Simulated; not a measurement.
# BNH3 (quartet): correlated methods under varied settings at distance B1–H4 along a hydrogen transfer = 1.279 Å

What do other methods and options give for BNH3 (quartet) at this geometry, and how long do they take?

The runs use an electronic-structure code, Gaussian basis; the settings change from run to run.

16 further runs of the same task are left out: 8 for a known fault of the program, 4 that didn't finish, 4 set aside as unsound or not needed.

### Step 1. The system

The geometry derives from fragments relaxed apart (PBE0/def2-TZVP) and kept rigid, so it is no stationary point. A hydrogen atom is moved between rigid fragments.

5 atoms, charge 0, spin multiplicity 4.

Atoms are counted from 1 here; the program's logs count them from 0.

Bond lengths: B1–H2 1.193 Å, B1–H3 1.193 Å, B1–H4 1.279 Å. Angles: H2–B1–H3 120.0°, H2–B1–H4 120.0°, H3–B1–H4 120.0°.

### Step 2. BCCD on ROHF/6-31G

The input, in.yaml:

```yaml
crystal:
  periodic: [false, false, false]
  atoms:
    - {symbol: B, position_ang: [-1.427838, 0.000000, 0.000000]}
    - {symbol: H, position_ang: [-2.024572, 1.033571, 0.000000]}
    - {symbol: H, position_ang: [-2.024572, -1.033571, 0.000000]}
    - {symbol: H, position_ang: [-0.148838, 0.000000, 0.000000]}
    - {symbol: N, position_ang: [1.404162, 0.000000, 0.000000]}
basis:
  gaussian: {orbitals: 6-31G}
magnetization: {spin_polarized: false, initial_magnetization: 3}
correlation: {method: bccd, electrons: outside_noble_gas}
```

Started as:

```sh
dft run in.yaml --threads 1 --pin off --events-out ev --progress --plain --max-ram 2393MiB
```

The log of the run:

```text
Functional definition: HF
  name "HF"
  cite "Fock, Z. Phys. 61, 126 (1930) doi:10.1007/BF01340294"
  parent pbe
  exchange = exact_x
  correlation = 0
354 factors; integrals over basis functions are off by at most 2.7e-4 eV
mean field evaluation 1: about -2194.5698 eV, gradient 1.2e1 eV
mean field evaluation 2: about -2194.5655 eV, gradient 1.2e1 eV
mean field evaluation 4: about -2196.4154 eV, gradient 1.7e0 eV
mean field evaluation 8: about -2196.4485 eV, gradient 4.9e-4 eV
mean field evaluation 16: about -2196.4531 eV, gradient 1.7e-1 eV
mean field evaluation 32: about -2182.4618 eV, gradient 1.1e0 eV
mean field evaluation 64: about -2182.4125 eV, gradient 2.8e-1 eV
mean field -2196.44852121 eV, -80.7179943482 hartree, gradient 5.5e-6 eV, S^2 3.750000; 0 other end points of the search recorded, 0 dependent functions left out
2 core orbitals not correlated: weight in the atoms' cores, before any rotation towards them, 1.000 or more for the frozen orbitals, at most 0.000 for the correlated occupied ones
reference -2196.44852121 eV, -80.7179943482 hartree; 7, 4 occupied and 15, 18 virtual orbitals, 354 factors
second order -2.38390743 eV of doubles, -0.07713297 eV of singles
cycle   1  -2.99073280 eV  change   -5.3e-1 eV  update   5.3e-2
cycle   2  -3.18905997 eV  change   -2.0e-1 eV  update   2.2e-2
cycle   3  -3.19890376 eV  change   -9.8e-3 eV  update   8.3e-3
cycle   4  -3.19778435 eV  change    1.1e-3 eV  update   3.3e-3
cycle   5  -3.19709269 eV  change    6.9e-4 eV  update   1.2e-3
cycle   6  -3.19660620 eV  change    4.9e-4 eV  update   3.8e-4
cycle   7  -3.19659624 eV  change    1.0e-5 eV  update   1.4e-4
cycle   8  -3.19665020 eV  change   -5.4e-5 eV  update   6.1e-5
cycle   9  -3.19664568 eV  change    4.5e-6 eV  update   2.3e-5
cycle  10  -3.19665471 eV  change   -9.0e-6 eV  update   9.0e-6
Total energy: -2199.64517592 eV, -80.8354692421 hartree
```

It took 0.54 s on 1 thread of Arm Neoverse V1, shared host.

From the report: correlation -3.1967 eV; largest double amplitude 0.04.

### Step 3. HF/cc-pVDZ

Edit in.yaml of step 2 so:

```diff
@@ -9,4 +9,5 @@
 basis:
-  gaussian: {orbitals: 6-31G}
-magnetization: {spin_polarized: false, initial_magnetization: 3}
-correlation: {method: bccd, electrons: outside_noble_gas}
+  gaussian: {orbitals: cc-pVDZ, fitting: {mean_field: def2-universal-jkfit}}
+magnetization: {spin_polarized: true, initial_magnetization: 3}
+hamiltonian: {xc: hf}
+output: {orbitals: {seedname: orbitals}}
```

Same command.

The log of the run:

```text
Functional definition: HF
  name "HF"
  cite "Fock, Z. Phys. 61, 126 (1930) doi:10.1007/BF01340294"
  parent pbe
  exchange = exact_x
  correlation = 0
206 factors; integrals over basis functions are off by at most 2.6e-1 eV
mean field evaluation 1: about -2195.9107 eV, gradient 9.9e0 eV
mean field evaluation 2: about -2196.9593 eV, gradient 3.6e0 eV
mean field evaluation 4: about -2197.1608 eV, gradient 3.4e-1 eV
mean field evaluation 8: about -2197.1635 eV, gradient 9.8e-6 eV
mean field -2197.16350149 eV, -80.7442693889 hartree, gradient 9.8e-6 eV, S^2 3.761919; 0 other end points of the search recorded, 0 dependent functions left out
reference -2197.16350149 eV, -80.7442693889 hartree; 9, 6 occupied and 34, 37 virtual orbitals, 206 factors
Total energy: -2197.16350149 eV, -80.7442693889 hartree
```

It took 0.12 s on 1 thread of Arm Neoverse V1, shared host.

From the report: ⟨S²⟩ of the determinant 3.762 (pure quartet: 3.75).

### Step 4. NEVPT4(SD)(9,6)/6-31G

Edit in.yaml of step 3 so:

```diff
@@ -9,5 +9,4 @@
 basis:
-  gaussian: {orbitals: cc-pVDZ, fitting: {mean_field: def2-universal-jkfit}}
-magnetization: {spin_polarized: true, initial_magnetization: 3}
-hamiltonian: {xc: hf}
-output: {orbitals: {seedname: orbitals}}
+  gaussian: {orbitals: 6-31G}
+magnetization: {spin_polarized: false, initial_magnetization: 3}
+correlation: {method: fic_nevpt4_sd, electrons: all, active_space: {window: {electrons: 9, orbitals: 6}}}
```

Launched as before.

The log of the run:

```text
Functional definition: HF
  name "HF"
  cite "Fock, Z. Phys. 61, 126 (1930) doi:10.1007/BF01340294"
  parent pbe
  exchange = exact_x
  correlation = 0
354 factors; integrals over basis functions are off by at most 2.7e-4 eV
mean field evaluation 1: about -2194.5698 eV, gradient 1.2e1 eV
mean field evaluation 2: about -2194.5655 eV, gradient 1.2e1 eV
mean field evaluation 4: about -2196.4154 eV, gradient 1.7e0 eV
mean field evaluation 8: about -2196.4485 eV, gradient 4.9e-4 eV
mean field -2196.44852121 eV, -80.7179943482 hartree, gradient 5.5e-6 eV, S^2 3.750000; 0 other end points of the search recorded, 0 dependent functions left out
reference -2196.44852121 eV, -80.7179943482 hartree; 9, 6 occupied and 15, 18 virtual orbitals, 354 factors
state -2196.44857745 eV, -80.7179964149 hartree
state -2196.44857745 eV, -80.7179964149 hartree; corrected -2199.54920818 eV, -80.8319424927 hartree
WARN: 3 active orbitals are nearly empty or full. The corrections depend on them more than the energy does, and are more stable in an active space without them
Total energy: -2199.54920818 eV, -80.8319424927 hartree
```

Wall time 0.66 s (1 thread of Arm Neoverse V1, shared host).

From the report: 6 determinants; active occupations 2.00, 2.00, 2.00, 1.00, 1.00, 1.00. The report marks this result as in doubt.

### Step 5. BCCD/STO-3G

Edit in.yaml of step 4 so:

```diff
@@ -9,4 +9,6 @@
 basis:
-  gaussian: {orbitals: 6-31G}
+  gaussian: {orbitals: STO-3G}
 magnetization: {spin_polarized: false, initial_magnetization: 3}
-correlation: {method: fic_nevpt4_sd, electrons: all, active_space: {window: {electrons: 9, orbitals: 6}}}
+hamiltonian: {xc: {name: r2SCAN}, pseudopotentials: {relativity: scalar}}
+correlation: {method: bccd, electrons: valence}
+scf: {lower_state_search: off}
```

Same command.

The log of the run, shortened:

```text
Functional definition: r2SCAN
  name "r2SCAN"
  cite "Furness, Kaplan, Ning, Perdew & Sun, J. Phys. Chem. Lett. 11, 8208 (2020) doi:10.1021/acs.jpclett.0c02405"
  cite "Furness, Kaplan, Ning, Perdew & Sun, J. Phys. Chem. Lett. 11, 9248 (2020) doi:10.1021/acs.jpclett.0c03077"
  parent r2scan
[...]
163 factors; integrals over basis functions are off by at most 3.7e-5 eV
[...]
mean field -2180.74827788 eV, -80.1410210478 hartree, gradient 6.3e-7 eV, S^2 3.750000; 0 other end points of the search recorded, 0 dependent functions left out
2 core orbitals not correlated: weight in the atoms' cores, before any rotation towards them, 1.000 or more for the frozen orbitals, at most 0.000 for the correlated occupied ones
reference -2170.54435408 eV, -79.7660337646 hartree; 7, 4 occupied and 4, 7 virtual orbitals, 163 factors
second order -1.10874520 eV of doubles, -0.16620109 eV of singles
cycle   1  -1.65599882 eV  change   -3.8e-1 eV  update   4.7e-2
[...]
cycle   8  -1.81662689 eV  change   -1.2e-5 eV  update   1.3e-5
Total energy: -2172.36098096 eV, -79.8327935713 hartree
Relativity: scalar
Checks for a lower state left out: stability, starts, cluster_reference, orbital_swaps, neighbouring_geometries, increment
```

Wall time 1.1 s (1 thread of Arm Neoverse V1, shared host).

From the report: correlation -1.8166 eV; largest double amplitude 0.06.

### Step 6. The runs in one table

Where basis and cores are those of an earlier UCCSDT(Q)/cc-pVDZ run (-2203.0411 eV), and the state is the same kind, the miss against it is given. † marks a result that the program doubts.

```csv
level,correlated,functions,energy (eV),from UCCSDT(Q) (meV),time
BCCD on ROHF/6-31G,outside noble gas,24,-2199.6452,,0.54 s
HF/cc-pVDZ,,43,-2197.1635,5877.6,0.12 s
"NEVPT4(SD)(9,6)/6-31G †",all,24,-2199.5492,,0.66 s
"BCCD/STO-3G (on r2SCAN orbitals, relativity set)",valence,13,-2172.3610,,1.1 s
```

### Step 7. Outcome

| quantity | value |
| --- | --- |
| runs | 4 |
| quickest | HF/cc-pVDZ, 0.12 s |
| slowest | BCCD/STO-3G (on r2SCAN orbitals, relativity set), 1.1 s |

In words: Total energies in different bases, with other cores or another treatment of relativity can't be set against each other. BCCD/STO-3G (on r2SCAN orbitals, relativity set) took 9 times as long as HF/cc-pVDZ; the jobs differ in more than the method. Hartree-Fock, CASSCF and CASCI lack dynamic correlation by design.
